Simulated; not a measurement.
According to the unnamed program at the r²SCAN level (PAW), MgS in the rock salt structure (Fm-3m) relaxes to a = 5.203 Å. Mg has 6 nearest neighbours from 2.60 Å (octahedral); S has 6 nearest neighbours from 2.60 Å (octahedral). Against the elements it lies at -1.68 eV/atom, with no fitted shifts.

It is gapped at this level: 3.46 eV (indirect). The valence maximum lies at Γ and the conduction minimum at X (3 equivalent valleys). HSE06 on the same cell gives 3.80 eV. Electrons at the band edge weigh 0.30, 0.30, 0.52 mₑ (principal values).

An equation-of-state fit gives a bulk modulus of 79.8 GPa. The relaxed-ion elastic constants in GPa are C11 = 151, C12 = 44.1, C44 = 60.3. The elastic constants imply a Debye temperature near 588 K. Bader charges are Mg +1.71, S -1.71 e.

Measured, for comparison: a (Å) 5.188 [static lattice; 0 K; as given in Tamar Goldzak, Xiao Wang, Hong-Zhou Ye et al., The Journal of Chemical Physics (2022), arXiv:2208.04865] against 5.203; B₀ (GPa) 81.0 [static lattice; 0 K; as given in Tamar Goldzak, Xiao Wang, Hong-Zhou Ye et al., The Journal of Chemical Physics (2022), arXiv:2208.04865] against 79.8; ΔH_f (eV/atom) -1.79 [room temperature; 298 K; as given in Yubo Zhang, Daniil A. Kitchaev, Julia Yang et al., npj Computational Materials (2018), doi:10.1038/s41524-018-0065-z] against -1.68. The calculation is for a static lattice.

Symmetry was held in the r²SCAN relaxation. The references are the lowest solids computed at this level, not always the standard phases.

Potentials: the later of the program's two PAW sets.
